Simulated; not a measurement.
With DFT-r²SCAN with PAW potentials, CdS in the zinc blende structure (F-43m) relaxes to a = 5.878 Å. S has 4 nearest neighbours from 2.55 Å (tetrahedral); Cd has 4 nearest neighbours from 2.55 Å (tetrahedral). Against the elements it lies at -78 kJ/mol of atoms, with no fitted shifts.

It is gapped at this level: 1.54 eV (direct). The valence maximum lies at Γ and the conduction minimum at Γ. The screened hybrid HSE06 puts the gap at 2.11 eV. Gap from r²SCAN with spin–orbit coupling: 1.53 eV. Electrons at the band edge weigh 0.15 mₑ (isotropic).

The bulk modulus is 60.5 GPa. Bader charges are S -0.94, Cd +0.94 e.

Measured, for comparison: gap (eV) 2.48 [0 K or low temperature; 4 K; as given in arXiv:1206.3780] against 1.54 (1.53 with spin–orbit coupling); HSE06 2.11; a (Å) 5.832 [room temperature; as given in arXiv:1206.3780] against 5.878. The calculation is for a static lattice.

The r²SCAN relaxation kept the symmetry of its start. The references are the lowest solids computed at this level, not always the standard phases. Spin–orbit coupling is left out wherever it is not named.

Potentials: the later of the program's two PAW sets.
